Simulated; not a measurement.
WC in space group P-6m2 (No. 187; W on 1a, C on 1f), plane-wave PAW PBE, all energies at zero smearing, with the estimated change up to a 700 eV cutoff added, with one set of potentials and settings (totals compare only within such a set). Cell of 2 atoms (1 W, 1 C): -10637.161 eV.

```csv
element,reference phase,E (eV/atom)
W,"Im-3m, 1 atoms in the cell",-10385.9177
C,"P6_3/mmc, 4 atoms in the cell",-250.9463
```

Formation energy per atom, worked out: (-10637.161 − 1×(-10385.9177) − 1×(-250.9463))/2 = -0.148 eV/atom (-14 kJ per mol of atoms), at 0 K, without zero-point energy or fitted corrections.

Measured, for comparison: ΔH_f (eV/atom) -0.21 [room temperature; 298 K; as given in Amanda Wang, Ryan Kingsbury, Matthew McDermott et al., Scientific Reports (2021), doi:10.1038/s41598-021-94550-5] against -0.15. The calculation is for a static lattice.

Symmetry was held in the PBE relaxation. The run is not spin-polarised. The references are the lowest solids computed at this level, not always the standard phases. Scalar-relativistic: spin–orbit coupling is off unless named, which matters more the heavier the elements.

Potentials: the earlier of the program's two PAW sets.
